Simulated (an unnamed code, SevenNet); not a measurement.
For 1T (CdI2-type) HfSe₂, the machine-learned potential SevenNet-0 (trained on PBE and PBE+U data) gives:

```
Property              Result
-------------------  -------
lattice parameter a  3.778 Å
lattice parameter c  6.769 Å
```

Question: What does r²SCAN-D4 (unnamed code, PAW) give for the same quantities?

Answer: 
- lattice constant a: 3.760 Å (shrinks by 0.5 %)
- lattice parameter c: 6.299 Å (shrinks by 6.9 %)

For comparison: lattice constant a 3.748 Å (measured, temperature not stated, no zero-point or thermal correction; as tabulated in Björkman (2014), arXiv:1406.2436); lattice parameter c 6.153 Å (measured, temperature not stated, zero-point anharmonic expansion removed (computed with revB86b-DF2); no thermal correction; as tabulated in Björkman (2014), arXiv:1406.2436).

Changes are worked out from the printed values.

Unless a cell is named, each level is at its own relaxed cell (SevenNet-0 27.89, r²SCAN-D4 25.71 Å³/atom).

Levels without +SOC leave out spin–orbit coupling, which shifts energies and cells of such heavy elements.

Caveats: SevenNet-0 keeps the same 1T structure, and its longer c is almost all a wider gap between the layers; the PBE data it was trained on have no dispersion correction. The unnamed code's density-functional and Hartree–Fock values are scalar-relativistic unless marked +SOC, with PAW data made under PBE.
